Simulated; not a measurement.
With the unnamed program at the PBE level (PAW), AlRu in the CsCl type structure (Pm-3m) relaxes to a = 3.004 Å. Its formation energy from the elements is -0.64 eV/atom, with no fitted shifts.

Electronic character: metallic (no gap).

An equation-of-state fit gives a bulk modulus of 203 GPa.

Measured, for comparison: ΔH_f (eV/atom) -0.64 [room temperature; 298 K; as given in Amanda Wang, Ryan Kingsbury, Matthew McDermott et al., Scientific Reports (2021), doi:10.1038/s41598-021-94550-5] against -0.64. The calculation is for a static lattice.

The cell was relaxed with PBE under the symmetry of its start. The run is not spin-polarised. The references are the lowest solids computed at this level, not always the standard phases. Scalar-relativistic: spin–orbit coupling is off unless named, which matters more the heavier the elements.

Potentials: the later of the program's two PAW sets.
